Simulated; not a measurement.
Zinc-blende ZnTe was calculated with HSE06 (PAW).

Settings: plane-wave cutoff 460 eV, 8×8×8 k mesh, Fermi–Dirac smearing 0.01 eV, scalar-relativistic PAW data made under PBE.

The direct gap at Γ against volume; x = 100 ln(V/28.901 Å³). One gap is withheld.

| V (Å³/atom) | x | gap (eV) |
|---|---|---|
| 27.572 | -4.71 | 2.425 |
| 28.297 | -2.11 | 2.287 |
| 28.901 | 0.00 | 2.176 |
| 29.748 | 2.89 | 2.027 |
| 30.474 | 5.30 | ? |

Problem. Fit a straight line to the rows shown, give the volume deformation potential and predict the withheld gap.

Solution. Means of the 4 rows: x̄ = -0.983, ȳ = 2.2287 eV. Σ(x − x̄)(y − ȳ) = -1.6303 and Σ(x − x̄)² = 31.127, so the slope is -0.0524 eV per unit of x, and dE_g/d ln V = -5.2 eV. At x = 5.30: 2.2287 + (-0.0524) × (5.30 − (-0.983)) = 1.899 eV. The run gives 1.905 eV, 0.006 eV above the line, as the curve bends the same way over all rows.

Measured, for comparison: band gap 2.43 eV (zero-point renormalisation of 40 meV (experimental, the table's column) added back here, direct; inputs from Miglio et al. (2020), arXiv:2011.12765).

Spin–orbit coupling is not included; with these elements it can move the gap by several tenths of an eV or more.
